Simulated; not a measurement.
**AlH4+ (singlet): wB97X-V, wB97M-V, B2PLYP over a scan of the scale of all distances, cc-pVDZ**

Aim: run AlH4+ (singlet) with these functionals over a scan of the scale of all distances, and hold them against the top wave-function level at the same points.

The runs use an electronic-structure code, Gaussian basis; cc-pVDZ, all electrons in the functionals, frozen cores in the correlation of double hybrids and RPA.

Plan: wB97X-V, wB97M-V, B2PLYP, at 0.897; 1.000; 1.123; 1.312; 1.517; 1.765; 1.962; 2.358.

17 further runs of the same task are left out: 6 for a known fault of the program, 10 that didn't finish, 1 set aside as unsound or not needed.

### 1 The geometry

The geometry derives from a PBE0/def2-TZVP stationary point (not a proven minimum). All distances are scaled together.

5 atoms, charge 1, spin multiplicity 1.

Atoms are counted from 1 here; the program's logs count them from 0.

Bond lengths: Al1–H4 1.552 Å, Al1–H5 1.552 Å, H2–H3 0.770 Å. Angles: H4–Al1–H5 164.0°.

As a file:

```
Al    0.0000    0.0000   -0.1186
H     0.0000   -0.3848    1.9224
H     0.0000    0.3848    1.9224
H     0.0000    1.5369   -0.3348
H     0.0000   -1.5369   -0.3348
```

No dispersion term is added; wB97X-V, wB97M-V hold VV10 nonlocal correlation.

The geometry shown and the zero of energy belong to the point 1.000. The yardstick, FCI, and other wave-function levels (R restricted, U unrestricted, valence and pair active spaces) come from earlier runs.

### 2 wB97X-V, 0.897

in.yaml reads:

```yaml
crystal:
  periodic: [false, false, false]
  atoms:
    - {symbol: Al, position_ang: [0.000000, 0.000000, -0.106402]}
    - {symbol: H, position_ang: [0.000000, -0.345158, 1.724420]}
    - {symbol: H, position_ang: [0.000000, 0.345160, 1.724420]}
    - {symbol: H, position_ang: [0.000000, 1.378631, -0.300290]}
    - {symbol: H, position_ang: [0.000000, -1.378631, -0.300289]}
basis:
  gaussian: {orbitals: cc-pVDZ}
total_charge: 1
hamiltonian: {xc: {name: wB97X-V}}
```

The run is started by

```
$ dft run in.yaml --threads 1 --pin off --events-out ev --progress --plain --max-ram 2393MiB
```

Standard output (excerpt; [...] marks lines left out):

```text
Functional definition: wB97X-V
  name "wB97X-V"
  cite "Mardirossian & Head-Gordon, Phys. Chem. Chem. Phys. 16, 9904 (2014) doi:10.1039/C3CP54374A"
  cite "Becke, J. Chem. Phys. 107, 8554 (1997) doi:10.1063/1.475007"
  cite "Vydrov & Van Voorhis, J. Chem. Phys. 133, 244103 (2010) doi:10.1063/1.3521275"
[...]
      + integral(e_c_pw_opposite_spin*poly(b97_u_opposite, cos0, cos1)) + vv10(b, c)
350 factors; integrals over basis functions are off by at most 1.2e-3 eV
146 factors; integrals over basis functions are off by at most 1.1e-5 eV
[...]
mean field -6650.62906017 eV, -244.4061100029 hartree, gradient 1.0e-5 eV, S^2 0.000000; 0 other end points of the search recorded, 0 dependent functions left out
reference -6650.62905836 eV, -244.4061099363 hartree; 8, 8 occupied and 30, 30 virtual orbitals, 350 factors
Total energy: -6650.62905836 eV, -244.4061099363 hartree
```

Run time: 1.7 s. Hardware: 1 thread of Arm Neoverse V2, shared host.

### 3 wB97X-V, 1.000

in.yaml reads:

```yaml
crystal:
  periodic: [false, false, false]
  atoms:
    - {symbol: Al, position_ang: [0.000000, 0.000000, -0.118619]}
    - {symbol: H, position_ang: [0.000000, -0.384792, 1.922431]}
    - {symbol: H, position_ang: [0.000000, 0.384794, 1.922430]}
    - {symbol: H, position_ang: [0.000000, 1.536935, -0.334772]}
    - {symbol: H, position_ang: [0.000000, -1.536935, -0.334770]}
basis:
  gaussian: {orbitals: cc-pVDZ}
total_charge: 1
hamiltonian: {xc: {name: wB97X-V}}
```

The command is unchanged.

Standard output (excerpt; [...] marks lines left out):

```text
Functional definition: wB97X-V
  name "wB97X-V"
  cite "Mardirossian & Head-Gordon, Phys. Chem. Chem. Phys. 16, 9904 (2014) doi:10.1039/C3CP54374A"
  cite "Becke, J. Chem. Phys. 107, 8554 (1997) doi:10.1063/1.475007"
  cite "Vydrov & Van Voorhis, J. Chem. Phys. 133, 244103 (2010) doi:10.1063/1.3521275"
[...]
      + integral(e_c_pw_opposite_spin*poly(b97_u_opposite, cos0, cos1)) + vv10(b, c)
350 factors; integrals over basis functions are off by at most 1.6e-3 eV
146 factors; integrals over basis functions are off by at most 1.3e-5 eV
[...]
mean field -6651.41120829 eV, -244.4348534161 hartree, gradient 7.0e-5 eV, S^2 0.000000; 0 other end points of the search recorded, 0 dependent functions left out
reference -6651.41120648 eV, -244.4348533495 hartree; 8, 8 occupied and 30, 30 virtual orbitals, 350 factors
Total energy: -6651.41120648 eV, -244.4348533495 hartree
```

It took 1.6 s on 1 thread of Arm Neoverse V2, shared host.

### 4 wB97X-V, 1.123

in.yaml reads:

```yaml
crystal:
  periodic: [false, false, false]
  atoms:
    - {symbol: Al, position_ang: [0.000000, 0.000000, -0.133209]}
    - {symbol: H, position_ang: [0.000000, -0.432121, 2.158890]}
    - {symbol: H, position_ang: [0.000000, 0.432124, 2.158889]}
    - {symbol: H, position_ang: [0.000000, 1.725978, -0.375949]}
    - {symbol: H, position_ang: [0.000000, -1.725978, -0.375947]}
basis:
  gaussian: {orbitals: cc-pVDZ}
total_charge: 1
hamiltonian: {xc: {name: wB97X-V}}
```

Launched as before.

Standard output (excerpt; [...] marks lines left out):

```text
Functional definition: wB97X-V
  name "wB97X-V"
  cite "Mardirossian & Head-Gordon, Phys. Chem. Chem. Phys. 16, 9904 (2014) doi:10.1039/C3CP54374A"
  cite "Becke, J. Chem. Phys. 107, 8554 (1997) doi:10.1063/1.475007"
  cite "Vydrov & Van Voorhis, J. Chem. Phys. 133, 244103 (2010) doi:10.1063/1.3521275"
[...]
      + integral(e_c_pw_opposite_spin*poly(b97_u_opposite, cos0, cos1)) + vv10(b, c)
352 factors; integrals over basis functions are off by at most 1.2e-3 eV
146 factors; integrals over basis functions are off by at most 1.3e-5 eV
[...]
mean field -6650.84582176 eV, -244.4140758444 hartree, gradient 8.9e-5 eV, S^2 0.000000; 0 other end points of the search recorded, 0 dependent functions left out
reference -6650.84581993 eV, -244.4140757773 hartree; 8, 8 occupied and 30, 30 virtual orbitals, 352 factors
Total energy: -6650.84581993 eV, -244.4140757773 hartree
```

Run time: 1.6 s. Hardware: 1 thread of Arm Neoverse V2, shared host.

From 1.000: +0.565 eV.

### 5 wB97X-V, 1.312

in.yaml reads:

```yaml
crystal:
  periodic: [false, false, false]
  atoms:
    - {symbol: Al, position_ang: [0.000000, 0.000000, -0.155629]}
    - {symbol: H, position_ang: [0.000000, -0.504847, 2.522229]}
    - {symbol: H, position_ang: [0.000000, 0.504850, 2.522229]}
    - {symbol: H, position_ang: [0.000000, 2.016458, -0.439220]}
    - {symbol: H, position_ang: [0.000000, -2.016459, -0.439218]}
basis:
  gaussian: {orbitals: cc-pVDZ}
total_charge: 1
magnetization: {spin_polarized: true, initial_magnetization: 0}
hamiltonian: {xc: {name: wB97X-V}}
```

The command is unchanged.

Standard output (excerpt; [...] marks lines left out):

```text
Functional definition: wB97X-V
  name "wB97X-V"
  cite "Mardirossian & Head-Gordon, Phys. Chem. Chem. Phys. 16, 9904 (2014) doi:10.1039/C3CP54374A"
  cite "Becke, J. Chem. Phys. 107, 8554 (1997) doi:10.1063/1.475007"
  cite "Vydrov & Van Voorhis, J. Chem. Phys. 133, 244103 (2010) doi:10.1063/1.3521275"
[...]
      + integral(e_c_pw_opposite_spin*poly(b97_u_opposite, cos0, cos1)) + vv10(b, c)
353 factors; integrals over basis functions are off by at most 1.4e-3 eV
146 factors; integrals over basis functions are off by at most 1.6e-5 eV
[...]
mean field -6648.60316967 eV, -244.3316599003 hartree, gradient 1.7e-5 eV, S^2 0.000000; 1 other end points of the search recorded, 0 dependent functions left out
reference -6648.60316780 eV, -244.3316598317 hartree; 8, 8 occupied and 30, 30 virtual orbitals, 353 factors
Total energy: -6648.60316780 eV, -244.3316598317 hartree
```

Run time: 2.6 s. Hardware: 1 thread of Arm Neoverse V2, shared host.

From the report: ⟨S²⟩ of the determinant 0.000 (pure singlet: 0.00).

From 1.000: +2.808 eV.

### 6 wB97X-V, 1.517

in.yaml reads:

```yaml
crystal:
  periodic: [false, false, false]
  atoms:
    - {symbol: Al, position_ang: [0.000000, 0.000000, -0.179946]}
    - {symbol: H, position_ang: [0.000000, -0.583729, 2.916328]}
    - {symbol: H, position_ang: [0.000000, 0.583732, 2.916327]}
    - {symbol: H, position_ang: [0.000000, 2.331530, -0.507849]}
    - {symbol: H, position_ang: [0.000000, -2.331531, -0.507846]}
basis:
  gaussian: {orbitals: cc-pVDZ}
total_charge: 1
magnetization: {spin_polarized: true, initial_magnetization: 0}
hamiltonian: {xc: {name: wB97X-V}}
```

The command is unchanged.

Standard output (excerpt; [...] marks lines left out):

```text
Functional definition: wB97X-V
  name "wB97X-V"
  cite "Mardirossian & Head-Gordon, Phys. Chem. Chem. Phys. 16, 9904 (2014) doi:10.1039/C3CP54374A"
  cite "Becke, J. Chem. Phys. 107, 8554 (1997) doi:10.1063/1.475007"
  cite "Vydrov & Van Voorhis, J. Chem. Phys. 133, 244103 (2010) doi:10.1063/1.3521275"
[...]
      + integral(e_c_pw_opposite_spin*poly(b97_u_opposite, cos0, cos1)) + vv10(b, c)
355 factors; integrals over basis functions are off by at most 1.2e-3 eV
146 factors; integrals over basis functions are off by at most 2.0e-5 eV
[...]
mean field -6646.13564661 eV, -244.2409801004 hartree, gradient 1.5e-5 eV, S^2 0.765072; 5 other end points of the search recorded, 0 dependent functions left out
reference -6646.13564528 eV, -244.2409800516 hartree; 8, 8 occupied and 30, 30 virtual orbitals, 355 factors
Total energy: -6646.13564528 eV, -244.2409800516 hartree
```

Wall time 8 s (1 thread of Arm Neoverse V2, shared host).

From the report: ⟨S²⟩ of the determinant 0.765 (pure singlet: 0.00). The determinant is far from a pure spin state, so its energy mixes those of several spin states (harmless only where they are near-degenerate, as at dissociation).

From 1.000: +5.276 eV.

### 7 wB97X-V, 1.765

in.yaml reads:

```yaml
crystal:
  periodic: [false, false, false]
  atoms:
    - {symbol: Al, position_ang: [0.000000, 0.000000, -0.209363]}
    - {symbol: H, position_ang: [0.000000, -0.679158, 3.393091]}
    - {symbol: H, position_ang: [0.000000, 0.679161, 3.393090]}
    - {symbol: H, position_ang: [0.000000, 2.712690, -0.590872]}
    - {symbol: H, position_ang: [0.000000, -2.712691, -0.590869]}
basis:
  gaussian: {orbitals: cc-pVDZ}
total_charge: 1
magnetization: {spin_polarized: true, initial_magnetization: 0}
hamiltonian: {xc: {name: wB97X-V}}
```

Same command.

Standard output (excerpt; [...] marks lines left out):

```text
Functional definition: wB97X-V
  name "wB97X-V"
  cite "Mardirossian & Head-Gordon, Phys. Chem. Chem. Phys. 16, 9904 (2014) doi:10.1039/C3CP54374A"
  cite "Becke, J. Chem. Phys. 107, 8554 (1997) doi:10.1063/1.475007"
  cite "Vydrov & Van Voorhis, J. Chem. Phys. 133, 244103 (2010) doi:10.1063/1.3521275"
[...]
      + integral(e_c_pw_opposite_spin*poly(b97_u_opposite, cos0, cos1)) + vv10(b, c)
355 factors; integrals over basis functions are off by at most 7.3e-4 eV
146 factors; integrals over basis functions are off by at most 2.5e-5 eV
[...]
mean field -6644.62513056 eV, -244.1854696594 hartree, gradient 1.8e-5 eV, S^2 0.994923; 6 other end points of the search recorded, 0 dependent functions left out
reference -6644.62512989 eV, -244.1854696348 hartree; 8, 8 occupied and 30, 30 virtual orbitals, 355 factors
Total energy: -6644.62512989 eV, -244.1854696348 hartree
```

It took 7.5 s on 1 thread of Arm Neoverse V2, shared host.

From the report: ⟨S²⟩ of the determinant 0.995 (pure singlet: 0.00). The determinant is far from a pure spin state, so its energy mixes those of several spin states (harmless only where they are near-degenerate, as at dissociation).

From 1.000: +6.786 eV.

### 8 wB97X-V, 1.962

in.yaml reads:

```yaml
crystal:
  periodic: [false, false, false]
  atoms:
    - {symbol: Al, position_ang: [0.000000, 0.000000, -0.232731]}
    - {symbol: H, position_ang: [0.000000, -0.754962, 3.771809]}
    - {symbol: H, position_ang: [0.000000, 0.754966, 3.771809]}
    - {symbol: H, position_ang: [0.000000, 3.015466, -0.656822]}
    - {symbol: H, position_ang: [0.000000, -3.015467, -0.656819]}
basis:
  gaussian: {orbitals: cc-pVDZ}
total_charge: 1
magnetization: {spin_polarized: true, initial_magnetization: 0}
hamiltonian: {xc: {name: wB97X-V}}
```

Same command.

Standard output (excerpt; [...] marks lines left out):

```text
Functional definition: wB97X-V
  name "wB97X-V"
  cite "Mardirossian & Head-Gordon, Phys. Chem. Chem. Phys. 16, 9904 (2014) doi:10.1039/C3CP54374A"
  cite "Becke, J. Chem. Phys. 107, 8554 (1997) doi:10.1063/1.475007"
  cite "Vydrov & Van Voorhis, J. Chem. Phys. 133, 244103 (2010) doi:10.1063/1.3521275"
[...]
      + integral(e_c_pw_opposite_spin*poly(b97_u_opposite, cos0, cos1)) + vv10(b, c)
353 factors; integrals over basis functions are off by at most 1.4e-3 eV
146 factors; integrals over basis functions are off by at most 3.0e-5 eV
[...]
mean field -6643.77655263 eV, -244.1542849956 hartree, gradient 7.9e-6 eV, S^2 1.001018; 6 other end points of the search recorded, 0 dependent functions left out
reference -6643.77655228 eV, -244.1542849829 hartree; 8, 8 occupied and 30, 30 virtual orbitals, 353 factors
Total energy: -6643.77655228 eV, -244.1542849829 hartree
```

It took 9 s on 1 thread of Arm Neoverse V2, shared host.

From the report: ⟨S²⟩ of the determinant 1.001 (pure singlet: 0.00). The determinant is far from a pure spin state, so its energy mixes those of several spin states (harmless only where they are near-degenerate, as at dissociation).

From 1.000: +7.635 eV.

### 9 wB97X-V, 2.358

in.yaml reads:

```yaml
crystal:
  periodic: [false, false, false]
  atoms:
    - {symbol: Al, position_ang: [0.000000, 0.000000, -0.279704]}
    - {symbol: H, position_ang: [0.000000, -0.907340, 4.533092]}
    - {symbol: H, position_ang: [0.000000, 0.907344, 4.533091]}
    - {symbol: H, position_ang: [0.000000, 3.624092, -0.789391]}
    - {symbol: H, position_ang: [0.000000, -3.624093, -0.789388]}
basis:
  gaussian: {orbitals: cc-pVDZ}
total_charge: 1
magnetization: {spin_polarized: true, initial_magnetization: 0}
hamiltonian: {xc: {name: wB97X-V}}
```

Launched as before.

Standard output (excerpt; [...] marks lines left out):

```text
Functional definition: wB97X-V
  name "wB97X-V"
  cite "Mardirossian & Head-Gordon, Phys. Chem. Chem. Phys. 16, 9904 (2014) doi:10.1039/C3CP54374A"
  cite "Becke, J. Chem. Phys. 107, 8554 (1997) doi:10.1063/1.475007"
  cite "Vydrov & Van Voorhis, J. Chem. Phys. 133, 244103 (2010) doi:10.1063/1.3521275"
[...]
      + integral(e_c_pw_opposite_spin*poly(b97_u_opposite, cos0, cos1)) + vv10(b, c)
354 factors; integrals over basis functions are off by at most 1.2e-3 eV
146 factors; integrals over basis functions are off by at most 6.5e-5 eV
[...]
mean field -6642.73437873 eV, -244.1159858111 hartree, gradient 7.5e-5 eV, S^2 1.597435; 7 other end points of the search recorded, 0 dependent functions left out
reference -6642.73438077 eV, -244.1159858860 hartree; 8, 8 occupied and 30, 30 virtual orbitals, 354 factors
Total energy: -6642.73438077 eV, -244.1159858860 hartree
```

Wall time 13 s (1 thread of Arm Neoverse V2, shared host).

From the report: ⟨S²⟩ of the determinant 1.597 (pure singlet: 0.00). The determinant is far from a pure spin state, so its energy mixes those of several spin states (harmless only where they are near-degenerate, as at dissociation).

From 1.000: +8.677 eV.

### 10 wB97M-V, 0.897

in.yaml reads:

```yaml
crystal:
  periodic: [false, false, false]
  atoms:
    - {symbol: Al, position_ang: [0.000000, 0.000000, -0.106402]}
    - {symbol: H, position_ang: [0.000000, -0.345158, 1.724420]}
    - {symbol: H, position_ang: [0.000000, 0.345160, 1.724420]}
    - {symbol: H, position_ang: [0.000000, 1.378631, -0.300290]}
    - {symbol: H, position_ang: [0.000000, -1.378631, -0.300289]}
basis:
  gaussian: {orbitals: cc-pVDZ}
total_charge: 1
hamiltonian: {xc: {name: wB97M-V}}
output: {forces: true, orbitals: {seedname: orbitals}}
```

The command is unchanged.

Standard output (excerpt; [...] marks lines left out):

```text
Functional definition: wB97M-V
  name "wB97M-V"
  cite "Mardirossian & Head-Gordon, J. Chem. Phys. 144, 214110 (2016) doi:10.1063/1.4952647"
  cite "Becke, J. Chem. Phys. 107, 8554 (1997) doi:10.1063/1.475007"
  cite "Vydrov & Van Voorhis, J. Chem. Phys. 133, 244103 (2010) doi:10.1063/1.3521275"
  # Of w^i u^j: cxij and so on, Table III.
[...]
  gx(w, u) = 1 - cx + cx01*u + cx10*w
[...]
Atom 1 at     0.000000    -0.345158     1.724420 Å, force    -0.000000    -3.658537     0.598704 eV/Å
Atom 2 at     0.000000     0.345160     1.724420 Å, force     0.000000     3.658537     0.598704 eV/Å
Atom 3 at     0.000000     1.378631    -0.300290 Å, force     0.000000     3.242774    -0.519415 eV/Å
Atom 4 at     0.000000    -1.378631    -0.300289 Å, force     0.000000    -3.242774    -0.519415 eV/Å
Dipole moment:     0.000000     0.000000     0.248235 e Å
```

It took 2 s on 1 thread of Arm Neoverse V2, shared host.

### 11 wB97M-V, 1.000

in.yaml reads:

```yaml
crystal:
  periodic: [false, false, false]
  atoms:
    - {symbol: Al, position_ang: [0.000000, 0.000000, -0.118619]}
    - {symbol: H, position_ang: [0.000000, -0.384792, 1.922431]}
    - {symbol: H, position_ang: [0.000000, 0.384794, 1.922430]}
    - {symbol: H, position_ang: [0.000000, 1.536935, -0.334772]}
    - {symbol: H, position_ang: [0.000000, -1.536935, -0.334770]}
basis:
  gaussian: {orbitals: cc-pVDZ}
total_charge: 1
hamiltonian: {xc: {name: wB97M-V}}
output: {forces: true, orbitals: {seedname: orbitals}}
```

Launched as before.

Standard output (excerpt; [...] marks lines left out):

```text
Functional definition: wB97M-V
  name "wB97M-V"
  cite "Mardirossian & Head-Gordon, J. Chem. Phys. 144, 214110 (2016) doi:10.1063/1.4952647"
  cite "Becke, J. Chem. Phys. 107, 8554 (1997) doi:10.1063/1.475007"
  cite "Vydrov & Van Voorhis, J. Chem. Phys. 133, 244103 (2010) doi:10.1063/1.3521275"
  # Of w^i u^j: cxij and so on, Table III.
[...]
  gx(w, u) = 1 - cx + cx01*u + cx10*w
[...]
Atom 1 at     0.000000    -0.384792     1.922431 Å, force    -0.000000    -0.248588     0.101159 eV/Å
Atom 2 at     0.000000     0.384794     1.922430 Å, force    -0.000000     0.248588     0.101159 eV/Å
Atom 3 at     0.000000     1.536935    -0.334772 Å, force     0.000000    -0.048966     0.005712 eV/Å
Atom 4 at     0.000000    -1.536935    -0.334770 Å, force     0.000000     0.048966     0.005712 eV/Å
Dipole moment:    -0.000000    -0.000000     0.217830 e Å
```

Run time: 2 s. Hardware: 1 thread of Arm Neoverse V2, shared host.

### 12 wB97M-V, 1.123

in.yaml reads:

```yaml
crystal:
  periodic: [false, false, false]
  atoms:
    - {symbol: Al, position_ang: [0.000000, 0.000000, -0.133209]}
    - {symbol: H, position_ang: [0.000000, -0.432121, 2.158890]}
    - {symbol: H, position_ang: [0.000000, 0.432124, 2.158889]}
    - {symbol: H, position_ang: [0.000000, 1.725978, -0.375949]}
    - {symbol: H, position_ang: [0.000000, -1.725978, -0.375947]}
basis:
  gaussian: {orbitals: cc-pVDZ}
total_charge: 1
hamiltonian: {xc: {name: wB97M-V}}
output: {orbitals: {seedname: orbitals}}
```

Same command.

Standard output:

```text
Functional definition: wB97M-V
  name "wB97M-V"
  cite "Mardirossian & Head-Gordon, J. Chem. Phys. 144, 214110 (2016) doi:10.1063/1.4952647"
  cite "Becke, J. Chem. Phys. 107, 8554 (1997) doi:10.1063/1.475007"
  cite "Vydrov & Van Voorhis, J. Chem. Phys. 133, 244103 (2010) doi:10.1063/1.3521275"
  # Of w^i u^j: cxij and so on, Table III.
  parameter omega = 0.3/bohr
  parameter cx = 0.15
  parameter cx01 = 1.007
  parameter cx10 = 0.259
  parameter css00 = 0.443
  parameter css04 = -1.437
  parameter css10 = -4.535
  parameter css20 = -3.390
  parameter css43 = 4.278
  parameter cos00 = 1.000
  parameter cos10 = 1.358
  parameter cos20 = 2.924
  parameter cos21 = -8.812
  parameter cos60 = -1.390
  parameter cos61 = 9.142
  parameter b = 6.0
  parameter c = 0.01
  gx(w, u) = 1 - cx + cx01*u + cx10*w
  gss(w, u) = css00 + css04*u^4 + css10*w + css20*w^2 + css43*w^4*u^3
  gos(w, u) = cos00 + cos10*w + (cos20 + cos21*u)*w^2 + (cos60 + cos61*u)*w^6
  exchange = spin_sum(e_x_unif_sr(omega)*gx(b97_w, b97_u_x)) + cx*exact_x_sr(omega) + exact_x_lr(omega)
  correlation = spin_sum(e_c_pw_mod_same_spin*gss(b97_w, b97_u_same))
      + integral(e_c_pw_mod_opposite_spin*gos(b97_w_opposite, b97_u_opposite)) + vv10(b, c)
352 factors; integrals over basis functions are off by at most 1.2e-3 eV
146 factors; integrals over basis functions are off by at most 1.3e-5 eV
mean field evaluation 1: about -6650.7487 eV, gradient 6.5e0 eV
mean field evaluation 2: about -6650.9556 eV, gradient 1.2e0 eV
mean field evaluation 4: about -6650.9640 eV, gradient 3.3e-1 eV
mean field evaluation 8: about -6650.9648 eV, gradient 1.2e-3 eV
mean field -6650.96484938 eV, -244.4184500288 hartree, gradient 8.2e-5 eV, S^2 0.000000; 0 other end points of the search recorded, 0 dependent functions left out
reference -6650.96489444 eV, -244.4184516847 hartree; 8, 8 occupied and 30, 30 virtual orbitals, 352 factors
Total energy: -6650.96489444 eV, -244.4184516847 hartree
```

It took 1.7 s on 1 thread of Arm Neoverse V2, shared host.

From 1.000: +0.577 eV.

[end of part 1 of 3]
